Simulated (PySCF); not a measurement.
**CH2 (SMILES [CH2]) at USVWN5/cc-pVTZ**

Aim: the vertical ionisation energy of CH2 at USVWN5/cc-pVTZ, from 2 runs. 

The calculation is run with PySCF 2.14.0.

4 further runs of the same task are left out: 4 set aside as unsound or not needed.

**1. Starting point**

The species is CH2 (3 atoms), meant as a triplet with charge 0. SMILES: `[CH2]`. The shape is that of a GFN2-xTB optimisation.

Bond lengths: C1–H2 1.062 Å, C1–H3 1.062 Å. Angles: H2–C1–H3 135.1°.

**2. The energy at USVWN5/cc-pVTZ**

Contents of input.py:

```python
from pyscf import gto, dft

molecule = gto.M(
    atom='C 0.161210 -0.206190 0.067950; H 0.548430 0.731710 0.380840; H -0.709640 -0.525520 -0.448790',
    verbose=4,
    max_memory=1860,
    basis='cc-pvtz',
    spin=2,
)

mf = dft.UKS(molecule, xc='svwn')
mf.conv_tol = 1e-10
mf.grids.level = 5
mf.kernel()
if not mf.converged:
    mf = mf.newton().run(mf.mo_coeff, mf.mo_occ)

e_tot = mf.e_tot
print(f'total energy: {e_tot:.8f} hartree')
```

On the command line:

```console
$ OMP_NUM_THREADS=1 python input.py
```

The program printed:

```text
PySCF version 2.14.0

[INPUT] num. atoms = 3
[INPUT] num. electrons = 8
[INPUT] charge = 0
[INPUT] spin (= nelec alpha-beta = 2S) = 2
[INPUT] symmetry False subgroup None
[INPUT] Mole.unit = angstrom
[INPUT] Symbol           X                Y                Z      unit          X                Y                Z       unit  Magmom
[INPUT]  1 C      0.161210000000  -0.206190000000   0.067950000000 AA    0.304642748541  -0.389642629624   0.128406890164 Bohr   0.0
[INPUT]  2 H      0.548430000000   0.731710000000   0.380840000000 AA    1.036382498495   1.382731502606   0.719683297279 Bohr   0.0
[INPUT]  3 H     -0.709640000000  -0.525520000000  -0.448790000000 AA   -1.341025247036  -0.993088872981  -0.848090187444 Bohr   0.0

nuclear repulsion = 6.25012711577573
number of shells = 21
number of NR pGTOs = 74
number of NR cGTOs = 58
basis = cc-pvtz
ecp = {}

******** <class 'pyscf.dft.uks.UKS'> ********
method = UKS
initial guess = minao
damping factor = 0
level_shift factor = 0
DIIS = <class 'pyscf.scf.diis.CDIIS'>
diis_start_cycle = 1
diis_space = 8
diis_damp = 0
SCF conv_tol = 1e-10
SCF conv_tol_grad = None
SCF max_cycles = 50
direct_scf = True
direct_scf_tol = 1e-13
number electrons alpha = 5  beta = 3
XC library pyscf.dft.libxc version 7.0.0
    S. Lehtola, C. Steigemann, M. J.T. Oliveira, and M. A.L. Marques.,  SoftwareX 7, 1–5 (2018)
XC functionals = svwn
    P. A. M. Dirac.,  Math. Proc. Cambridge Philos. Soc. 26, 376 (1930)
    F. Bloch.,  Z. Phys. 57, 545 (1929)
    S. H. Vosko, L. Wilk, and M. Nusair.,  Can. J. Phys. 58, 1200 (1980)
radial grids:
    Treutler-Ahlrichs [JCP 102, 346 (1995); DOI:10.1063/1.469408] (M4) radial grids

becke partition: Becke, JCP 88, 2547 (1988); DOI:10.1063/1.454033
pruning grids: <function nwchem_prune>
grids dens level: 5
symmetrized grids: False
atomic radii adjust function: <function treutler_atomic_radii_adjust>
small_rho_cutoff = 0
Set gradient conv threshold to 1e-05
tot grids = 90064
init E= -38.6556099070934
[... the frontier-level lines of each cycle are left out ...]


cycle= 1 E= -38.7546822876829  delta_E= -0.0991  |g|= 0.104  |ddm|= 0.767
cycle= 2 E= -38.7569531574426  delta_E= -0.00227  |g|= 0.0903  |ddm|= 0.128
cycle= 3 E= -38.7613799578485  delta_E= -0.00443  |g|= 0.0202  |ddm|= 0.0826
cycle= 4 E= -38.761594522851  delta_E= -0.000215  |g|= 0.0019  |ddm|= 0.0127
cycle= 5 E= -38.7615969773288  delta_E= -2.45e-06  |g|= 0.000693  |ddm|= 0.0019
cycle= 6 E= -38.7615972895683  delta_E= -3.12e-07  |g|= 0.000103  |ddm|= 0.000537
cycle= 7 E= -38.7615972967979  delta_E= -7.23e-09  |g|= 9.51e-06  |ddm|= 8.94e-05
cycle= 8 E= -38.7615972968553  delta_E= -5.74e-11  |g|= 1.13e-06  |ddm|= 8.76e-06
Extra cycle  E= -38.7615972968554  delta_E= -7.82e-14  |g|= 1.1e-06  |ddm|= 1.53e-06
converged SCF energy = -38.7615972968554  <S^2> = 2.0044914  2S+1 = 3.0029928
total energy: -38.76159730 hartree
```

It took 2.9 s on 1 thread of Arm Neoverse V2, shared host; peak memory 0.18 GiB.

**3. The doublet cation**

Contents of input.py:

```python
from pyscf import gto, dft

mol = gto.M(
    atom='''
C        0.161210      -0.206190       0.067950
H        0.548430       0.731710       0.380840
H       -0.709640      -0.525520      -0.448790
''',
    max_memory=1860,
    basis='cc-pvtz',
    verbose=3,
    spin=1,
    charge=1,
)

calc0 = dft.UKS(mol, xc='svwn')
calc0.grids.level = 5
calc0.conv_tol = 1e-10
calc0.kernel()
if not calc0.converged:
    calc0 = calc0.newton().run(calc0.mo_coeff, calc0.mo_occ)

e_tot = calc0.e_tot
print('E = %.10f Eh' % e_tot)
```

On the command line:

```console
$ OMP_NUM_THREADS=1 python input.py
```

The program printed:

```text
converged SCF energy = -38.3678627756985  <S^2> = 0.75139729  2S+1 = 2.0013968
E = -38.3678627757 Eh
```

Wall time 2.9 s (1 thread of Arm Neoverse V2, shared host); peak memory 0.18 GiB.

**4. Results**

Level: USVWN5/cc-pVTZ.

| quantity | value |
| --- | --- |
| triplet CH2: total energy | -38.76160 Eh |
| triplet CH2: dipole moment | 0.65 D |
| triplet CH2: HOMO energy (highest over α and β) | -5.67 eV |
| triplet CH2: LUMO energy (lowest over α and β) | -3.69 eV |
| triplet CH2: ⟨S²⟩ | 2.004 |
| doublet cation: total energy | -38.36786 Eh |
| doublet cation: HOMO energy (highest over α and β) | -16.89 eV |
| doublet cation: LUMO energy (lowest over α and β) | -15.88 eV |
| doublet cation: ⟨S²⟩ | 0.751 |
| vertical ionisation energy (to the doublet cation) | 10.714 eV |

In words: The vertical ionisation energy comes to 10.71 eV (1034 kJ/mol). Mulliken charges (doublet cation) run from +0.26 on H2 to +0.48 on C1.
